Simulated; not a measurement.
A (110) slab of W₃N₄ (Pm-3m (No. 221)), 7 planes, outer planes WN2 (top) and WN2 (bottom), with 24 atoms (W10N14) in a surface cell of A = 25.139 Å², as cut from the bulk:

```xyz
24
Lattice="4.2161 0.0000 0.0000 0.0000 5.9625 0.0000 0.0000 0.0000 23.9438" Properties=species:S:1:pos:R:3 pbc="T T T"
W     0.0000    0.0000    7.5000
N     2.1081    0.0000    7.5000
N     2.1081    2.9813    7.5000
W     2.1081    4.4719    8.9906
W     2.1081    1.4906    8.9906
N     0.0000    1.4906    8.9906
N     0.0000    4.4719    8.9906
W     0.0000    2.9813   10.4813
N     2.1081    2.9813   10.4813
N     2.1081    0.0000   10.4813
W     2.1081    1.4906   11.9719
W     2.1081    4.4719   11.9719
N     0.0000    4.4719   11.9719
N     0.0000    1.4906   11.9719
W     0.0000    0.0000   13.4625
N     2.1081    0.0000   13.4625
N     2.1081    2.9813   13.4625
W     2.1081    4.4719   14.9531
W     2.1081    1.4906   14.9531
N     0.0000    1.4906   14.9531
N     0.0000    4.4719   14.9531
W     0.0000    2.9813   16.4438
N     2.1081    2.9813   16.4438
N     2.1081    0.0000   16.4438
```

Level of theory: DFT PBE, scalar-relativistic, plane waves, PAW. Settings: cutoff 420 eV, Γ-centred mesh 8×6×1 on the computed 24-atom cell, Gaussian smearing of 0.10 eV; no spin polarisation.

The relaxed slab holds 3.33 formula units of W3N4 and 0.67 further N. Against those formula units in the bulk and the further N in its standard state it lies 2.095 eV higher. The formation energy of W3N4 from the standard states is -0.292 eV a formula unit (uncorrected, no zero-point or thermal terms).

(1) Over what range can the chemical potential of N vary, and what is the surface energy at both ends?

(2) How does its energy depend on growth conditions?

Results:

(1) In contact with the bulk, 4μ(N) + 3μ(W) is fixed. With Δμ counted from the standard states, Δμ(N) ≤ 0 keeps elemental N from forming, and Δμ(W) ≤ 0 requires Δμ(N) ≥ ΔH/4 = -0.073 eV. Other compounds of N and W can narrow this range. Then γ, the mean of both faces, = [2.095 eV − 0.67·Δμ(N)]/(2A). At the N-rich end (Δμ = 0): 2.095/(2 × 25.139) × 16.02 = 0.67 J/m². At the N-poor end: (2.095 + 0.049)/(2 × 25.139) × 16.02 = 0.68 J/m².

(2) It carries an excess of N, so its energy falls by 0.21 J/m² for each eV that μ(N) rises: N-rich conditions lower it; whether it appears depends on the other terminations.

Cost: 6 of the runs behind this took 3.5 s to 19 min of wall time each (median 11 s), on 1 to 2 threads of Arm Neoverse V1 or Intel Xeon Platinum 8259CL (Skylake/Cascade Lake), where recorded. Of these: PBE cell relaxation (7 atoms), 14 s on 2 threads; PBE single point (2 runs, 7 to 24 atoms), 8.8 s to 2.6 min each on 2 threads; PBE relaxation (24 atoms), 19 min on 2 threads. Launch command of the longest: `dft run input.yaml --threads 2 --pin off --max-ram 5120MiB --backend cpu --events-out ev --progress --plain --runs-dir out`. This isn't a like-for-like benchmark. Some hosts were shared with other jobs. The program was a development build.
